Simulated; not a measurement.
PbCl2 (Pnma, No. 62), treated with HSE06 (plane waves, PAW).

Run with plane-wave cutoff 460 eV, 6×4×4 k mesh (along the axes of the cell as run), Fermi–Dirac smearing 0.01 eV, scalar-relativistic PAW data made under PBE.

Cell (measured lattice):

```yaml
crystal:
  lattice:
    - [4.53420, 0.00000, 0.00000]
    - [0.00000, 7.62040, 0.00000]
    - [0.00000, 0.00000, 9.04520]
  atoms:
    - { symbol: Pb, position: [0.25000, 0.73770, 0.59590] }
    - { symbol: Pb, position: [0.25000, 0.23770, 0.90410] }
    - { symbol: Pb, position: [0.75000, 0.26230, 0.40410] }
    - { symbol: Pb, position: [0.75000, 0.76230, 0.09590] }
    - { symbol: Cl, position: [0.25000, 0.62500, 0.92170] }
    - { symbol: Cl, position: [0.25000, 0.12500, 0.57830] }
    - { symbol: Cl, position: [0.75000, 0.37500, 0.07830] }
    - { symbol: Cl, position: [0.75000, 0.87500, 0.42170] }
    - { symbol: Cl, position: [0.25000, 0.52020, 0.33700] }
    - { symbol: Cl, position: [0.25000, 0.02020, 0.16300] }
    - { symbol: Cl, position: [0.75000, 0.47980, 0.66300] }
    - { symbol: Cl, position: [0.75000, 0.97980, 0.83700] }
```

Task: What does this level give for the band gap, smallest direct gap on the k points sampled and Γ–Γ gap?

Result: 
- band gap: 4.70 eV
- smallest direct gap on the k points sampled: 4.89 eV
- Γ–Γ gap: 5.39 eV

Measured, for comparison: band gap 4.86 eV (temperature not stated, no zero-point or thermal correction; as tabulated in Jishi et al. (2016), arXiv:1606.03425).

Note: cell and atoms aren't relaxed at this level (largest force component 0.50 eV/Å, pressure 0.9 GPa).

Spin–orbit coupling is not included; with these elements it can move the gap by several tenths of an eV or more.

The result took around 80 core-minutes (rough).

The program is an electronic-structure code.
